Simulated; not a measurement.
Question: GaS in space group P6_3/mmc (No. 194; Ga on 4f, S on 4f) is relaxed with PBE (plane waves, PAW). What lattice parameters of the conventional cell result?

Answer: a = 3.630 Å, c = 17.777 Å.

Question: Give the free coordinates with the occupied sites.

Answer: In one choice of origin and axes:

| atom | site | symmetry | x | y | z |
|---|---|---|---|---|---|
| Ga | 4f | 3m. | 0.3333 | 0.6667 | 0.1805 |
| S | 4f | 3m. | 0.6667 | 0.3333 | 0.1196 |

Question: Is it a metal or does it have a gap at this level?

Answer: A gap of 2.02 eV, indirect.

Measured, for comparison: gap (eV) 2.50 [compiled measured gap; temperature not stated; as given in Manish Kothakonda, Aaron D. Kaplan, Eric B. Isaacs et al., ACS Materials Au (2022), arXiv:2208.02841] against 2.02 (no spin–orbit coupling). The calculation is for a static lattice.

Symmetry was held in the PBE relaxation. The volume lies over 15 % above that of the usual cell of this phase: another minimum, or an error of the functional. A crystal of weakly bound layers computed without a dispersion correction: the cell and the soft elastic constants depend strongly on that. Spin–orbit coupling is left out wherever it is not named.

Potentials: the later of the program's two PAW sets.
